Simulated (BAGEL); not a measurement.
# HF/6-31G(d) (density fitting with qzvpp-jkfit, spherical functions) run of CH3N (methanimine)

What is the energy change on altering one bond length of CH3N (methanimine) at HF/6-31G* (density fitting with qzvpp-jkfit, spherical functions)? 

Program for the calculation: BAGEL 1.2.2.

1 further run of the same task is left out (set aside as unsound or not needed). Runs told in other sessions of the task aren't counted.

**What was measured.**

NIST CCCBDB quotes, for the gas: dipole moment 2 D.

The results are compared with them further down.

### Step 1. Starting point

CH3N: 5 atoms, total charge 0, spin state singlet. SMILES: `C=N`. The coordinates come from a PBE0-D4/def2-TZVP relaxation.

Bond lengths: C1–N2 1.261 Å, C1–H3 1.096 Å, C1–H4 1.092 Å, N2–H5 1.021 Å. Angles: C1–N2–H5 111.0°, N2–C1–H3 124.9°, N2–C1–H4 118.8°, H3–C1–H4 116.3°.

### Step 2. A single-point energy at HF/6-31G(d) (density fitting with qzvpp-jkfit, spherical functions)

The input, hf.json:

```json
{ "bagel": [

{
  "title": "molecule",
  "basis": "6-31gs.json",
  "df_basis": "qzvpp-jkfit",
  "angstrom": true,
  "geometry": [
    { "atom": "C", "xyz": [      -0.037200,      -0.386500,       0.038000 ] },
    { "atom": "N", "xyz": [       0.623200,       0.654300,      -0.225900 ] },
    { "atom": "H", "xyz": [      -1.090200,      -0.400600,       0.342700 ] },
    { "atom": "H", "xyz": [       0.457500,      -1.356900,      -0.036200 ] },
    { "atom": "H", "xyz": [       0.046700,       1.489800,      -0.118600 ] }
  ]
},

{ "title": "hf" },

{ "title": "print", "file": "orbitals.molden", "orbitals": true }

]}
```

The basis set 6-31G* is read from a file made from the Basis Set Exchange's data (not shown).

On the command line:

```sh
$ BAGEL_NUM_THREADS=1 BAGEL hf.json > hf.out
```

Output:

```text
* using 1 threads per process

  ===============================================================
  ===============================================================

  *** Geometry ***

  { "atom" : "C", "xyz" : [     -0.070298,     -0.730379,      0.071810 ] },
  { "atom" : "N", "xyz" : [      1.177677,      1.236448,     -0.426889 ] },
  { "atom" : "H", "xyz" : [     -2.060179,     -0.757024,      0.647609 ] },
  { "atom" : "H", "xyz" : [      0.864550,     -2.564169,     -0.068408 ] },
  { "atom" : "H", "xyz" : [      0.088250,      2.815314,     -0.224122 ] },

  Number of auxiliary basis functions:      206

  Since a DF basis is specified, we compute 2- and 3-index integrals:
    o Being stored without compression. Storage requirement is 0.002 GB

  Number of basis functions:       34
  Number of electrons      :       16

    * METHOD: MOLECULE                             0.03

  *** RHF ***

  === Nuclear Repulsion ===
    33.0519171854

      * DIIS with orbital gradients will be used.

  === RHF iteration (6-31gs.json) ===
      0        -93.90648225          0.03782112           0.00
      1        -93.98192385          0.02372561           0.00
      2        -94.02586868          0.00322590           0.00
      3        -94.02709740          0.00106594           0.00
      4        -94.02723842          0.00035781           0.00
      5        -94.02727867          0.00010063           0.00
      6        -94.02728102          0.00001543           0.00
      7        -94.02728106          0.00000279           0.00
      8        -94.02728106          0.00000088           0.00
      9        -94.02728106          0.00000033           0.00
     10        -94.02728106          0.00000011           0.00
     11        -94.02728106          0.00000003           0.00
     12        -94.02728106          0.00000001           0.00
     13        -94.02728106          0.00000000           0.00
    * SCF iteration converged.

    * Permanent dipole moment:
           (    0.828865,     0.190433,    -0.252483) a.u.

    * METHOD: HF                                   0.07

    * METHOD: PRINT                                0.00

  ===============================================================
```

Run time: 0.24 s. Hardware: 1 thread of Arm Neoverse V1, shared host.

### Step 3. The distorted shape

The input, input.json:

```json
{ "bagel": [

{
  "title": "molecule",
  "basis": "6-31gs.json",
  "df_basis": "qzvpp-jkfit",
  "angstrom": "true",
  "geometry": [
    { "atom": "C", "xyz": [   -0.235299,   -0.698706,    0.117161 ] },
    { "atom": "N", "xyz": [    0.623200,    0.654300,   -0.225900 ] },
    { "atom": "H", "xyz": [   -1.288299,   -0.712806,    0.421861 ] },
    { "atom": "H", "xyz": [    0.259401,   -1.669106,    0.042961 ] },
    { "atom": "H", "xyz": [    0.046700,    1.489800,   -0.118600 ] }
  ]
},
{ "title": "hf" },
{ "title": "print", "file": "orbitals.molden", "orbitals": "true" }

]}
```

The basis set 6-31G* is read from a file made from the Basis Set Exchange's data (not shown).

On the command line:

```sh
$ BAGEL_NUM_THREADS=1 BAGEL input.json > input.out
```

Output:

```text
* using 1 threads per process

  ===============================================================
  ===============================================================

  *** Geometry ***

  { "atom" : "C", "xyz" : [     -0.444651,     -1.320363,      0.221402 ] },
  { "atom" : "N", "xyz" : [      1.177677,      1.236448,     -0.426889 ] },
  { "atom" : "H", "xyz" : [     -2.434532,     -1.347008,      0.797202 ] },
  { "atom" : "H", "xyz" : [      0.490197,     -3.154153,      0.081185 ] },
  { "atom" : "H", "xyz" : [      0.088250,      2.815314,     -0.224122 ] },

  Number of auxiliary basis functions:      206

  Since a DF basis is specified, we compute 2- and 3-index integrals:
    o Being stored without compression. Storage requirement is 0.002 GB

  Number of basis functions:       34
  Number of electrons      :       16

    * METHOD: MOLECULE                             0.03

  *** RHF ***

  === Nuclear Repulsion ===
    28.1642360056

      * DIIS with orbital gradients will be used.

  === RHF iteration (6-31gs.json) ===
      0        -93.71092474          0.04610423           0.00
      1        -93.68339475          0.05053451           0.00
      2        -93.90158041          0.00420223           0.00
      3        -93.90377502          0.00122021           0.00
      4        -93.90405312          0.00045860           0.00
      5        -93.90414319          0.00031137           0.00
      6        -93.90419391          0.00014989           0.00
      7        -93.90420670          0.00003379           0.00
      8        -93.90420715          0.00000732           0.00
      9        -93.90420717          0.00000194           0.00
     10        -93.90420717          0.00000064           0.00
     11        -93.90420717          0.00000033           0.00
     12        -93.90420717          0.00000015           0.00
     13        -93.90420717          0.00000003           0.00
     14        -93.90420717          0.00000001           0.00
     15        -93.90420717          0.00000001           0.00
    * SCF iteration converged.

    * Permanent dipole moment:
           (    0.975958,     0.445366,    -0.312895) a.u.

    * METHOD: HF                                   0.08

    * METHOD: PRINT                                0.00

  ===============================================================
```

Wall time 0.24 s (1 thread of Arm Neoverse V1, shared host).

### Step 4. Outcome

Level: HF/6-31G* (density fitting with qzvpp-jkfit, spherical functions).

```
                                                         quantity         value
                                        first shape: total energy  -94.02728 Eh
                                       first shape: dipole moment        2.25 D
                                         first shape: HOMO energy     -11.55 eV
                                         first shape: LUMO energy       4.52 eV
                                       first shape: HOMO–LUMO gap      16.07 eV
                                    distorted shape: total energy  -93.90421 Eh
                                   distorted shape: dipole moment        2.84 D
                                     distorted shape: HOMO energy      -9.77 eV
                                     distorted shape: LUMO energy       2.01 eV
                                   distorted shape: HOMO–LUMO gap      11.78 eV
energy change with the C1–N2 bond stretched from 1.261 to 1.639 Å      3.349 eV
```

**Reading.** With the C1–N2 bond stretched from 1.261 to 1.639 Å the energy rises by 3.35 eV (77 kcal/mol). The first shape isn't relaxed at this level, so the change isn't measured from a minimum. Experiment gives 2.00 D for the dipole moment (NIST CCCBDB), so the computed value is 0.25 D (13 %) too high.
